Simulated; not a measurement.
## Property card for Se

Se:
```
Se
1.0
    4.06632     0.00000     0.00000
   -2.03316     3.52154     0.00000
    0.00000     0.00000     5.13041
Se
3
Direct
  0.24732   0.00000   0.83333
  0.00000   0.24732   0.16667
  0.75268   0.75268   0.50000
```

Space group P3_121 (No. 152), trigonal Se type; conventional cell a = 4.066 Å, b = 4.066 Å, c = 5.130 Å, α = 90.00°, β = 90.00°, γ = 120.00°.

Method: plane-wave PAW PBE+D3(BJ). The cell and atoms are relaxed at this level. Other levels are named where they apply.

**Cell and energy**

- Volume per atom: 24.49 Å³
- Density: 5.35 g/cm³

**Electronic structure**

* **Band gap**: 0.47 eV (indirect)
* **Valence-band maximum**: on the L–H line, 77 % of the way from L
* **Conduction-band minimum**: at H (2 equivalent valleys)
* **Smallest direct gap on the standard path**: 0.53 eV

**Mechanics**

Bulk modulus (Birch–Murnaghan fit): 22.3 GPa
Pressure derivative B′: 8.6
Elastic constants (relaxed ions, GPa): C11 = 35.4, C12 = 9.3, C13 = 26.8, C14 = 12.7, C33 = 98.0, C44 = 36.8
Mechanical stability: stable (all eigenvalues of C positive)
Hill bulk and shear moduli: 27.4 and 18.8 GPa
Young's modulus: 45.9 GPa
Poisson's ratio: 0.22
Debye temperature from the elastic constants: 213 K
Piezoelectric stress constants (proper, relaxed ions, C/m²): e11 = -0.96, e12 = e26 = 0.96, e14 = -0.15, e25 = 0.15

Measured values beside these (the calculation is for a static lattice, so differences also hold thermal and zero-point effects unless the basis says static lattice):

| quantity | measured | PBE+D3(BJ) | basis and source |
|---|---|---|---|
| gap (eV) | 1.95 | 0.47 (no spin–orbit coupling) | optical gap; temperature not stated; as given in Hadeel Moustafa, Jiban Kangsabanik, Fabian Bertoldo et al., Physical Review Materials (2024), arXiv:2306.05092 |

The PBE+D3(BJ) relaxation kept the symmetry of its start. Scalar-relativistic: spin–orbit coupling is off unless named, which matters more the heavier the elements.

Potentials: the later of the program's two PAW sets.
